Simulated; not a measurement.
With PBEsol in a plane-wave PAW code, RbCl in the rock salt structure (Fm-3m) relaxes to a = 6.543 Å. Rb has 6 nearest neighbours from 3.27 Å (octahedral); Cl has 6 nearest neighbours from 3.27 Å (octahedral). Its formation energy from the elements is -1.94 eV/atom, with no fitted shifts.

It is gapped at this level: 4.90 eV (direct). The valence maximum lies at Γ and the conduction minimum at Γ. The screened hybrid HSE06 puts the gap at 6.36 eV. Gap from PBEsol with spin–orbit coupling: 4.85 eV. The electron mass is 0.42 mₑ (isotropic).

An equation-of-state fit gives a bulk modulus of 16.5 GPa. The relaxed-ion elastic constants in GPa are C11 = 38.7, C12 = 5.4, C44 = 5.1. The elastic constants imply a Debye temperature near 173 K. Perturbation theory gives ε∞ = 2.39. Born charges are Rb +1.17, Cl -1.17 e. Bader charges are Rb +0.83, Cl -0.83 e.

Measured, for comparison: gap (eV) 8.50 [temperature not stated; as given in arXiv:cond-mat/9809176] against 4.90 (4.85 with spin–orbit coupling); HSE06 6.36; a (Å) 6.532 [0 K or low temperature; as given in Klaus Doll, Hermann Stoll, Physical review. B, Condensed matter (1998), arXiv:cond-mat/9801031] against 6.543; B₀ (GPa) 18.7 [0 K or low temperature; 4 K; as given in Klaus Doll, Hermann Stoll, Physical review. B, Condensed matter (1998), arXiv:cond-mat/9801031] against 16.5. The calculation is for a static lattice.

The cell was relaxed with PBEsol under the symmetry of its start. The references are the lowest solids computed at this level, not always the standard phases (solids in place of the gases). Scalar-relativistic: spin–orbit coupling is off unless named, which matters more the heavier the elements.

Potentials: the later of the program's two PAW sets.
